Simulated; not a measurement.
hcp Zn, relaxed (plane waves) with several semilocal functionals. Each gives its own volume and its own elastic constant C11:

```json
[
 {"level": "LDA", "V0 (Å³/atom)": "13.623", "elastic constant C11 (GPa)": "241.5", "ln V0": "2.6118", "ln C11": "5.4869"},
 {"level": "PBEsol", "V0 (Å³/atom)": "14.223", "elastic constant C11 (GPa)": "214.6", "ln V0": "2.6549", "ln C11": "5.3688"},
 {"level": "r²SCAN", "V0 (Å³/atom)": "14.470", "elastic constant C11 (GPa)": "222.2", "ln V0": "2.6721", "ln C11": "5.4036"},
 {"level": "PBE", "V0 (Å³/atom)": "15.241", "elastic constant C11 (GPa)": "177.0", "ln V0": "2.7240", "ln C11": "5.1761"},
 {"level": "RPBE", "V0 (Å³/atom)": "15.966", "elastic constant C11 (GPa)": "152.8", "ln V0": "2.7705", "ln C11": "5.0291"},
 {"level": "BLYP", "V0 (Å³/atom)": "18.297", "elastic constant C11 (GPa)": "135.6", "ln V0": "2.9067", "ln C11": "4.9097"}
]
```

### Question
Fit a straight line to ln C11 against ln V0. What does it predict for revPBE, whose volume is 15.757 Å³/atom?

### Answer
With x = ln V0 and y = ln C11: means 2.72333 and 5.22903; Σ(Δx Δy) = -0.1153, Σ(Δx²) = 0.05560, so the slope is -2.07. At x = 2.7573 the line gives y = 5.22903 + (-2.07) × (2.7573 − 2.72333) = 5.1587, or 173.9 GPa. The run with revPBE gives 159.4 GPa, -8.3 % from the line. The rows used scatter about it by up to 9.7 %, while the largest value lies 78 % above the smallest. The BLYP row isn't a plain expansion: its cell is stretched along c (6.106 Å, against 5.032 Å with PBE), while a is slightly shorter (2.631 against 2.645 Å). Lying far from the other volumes, it weighs most on the slope and flattens the line, so the slope is no general law for C11 against volume.

Measured: 177 GPa (measured, 0 K, extrapolated to 0 K; zero-point effects included; as tabulated in Galib et al. (2023), arXiv:2209.08184).

The program's density-functional and Hartree–Fock values are scalar-relativistic unless marked +SOC, with PAW data made under PBE.

The program is an electronic-structure code.
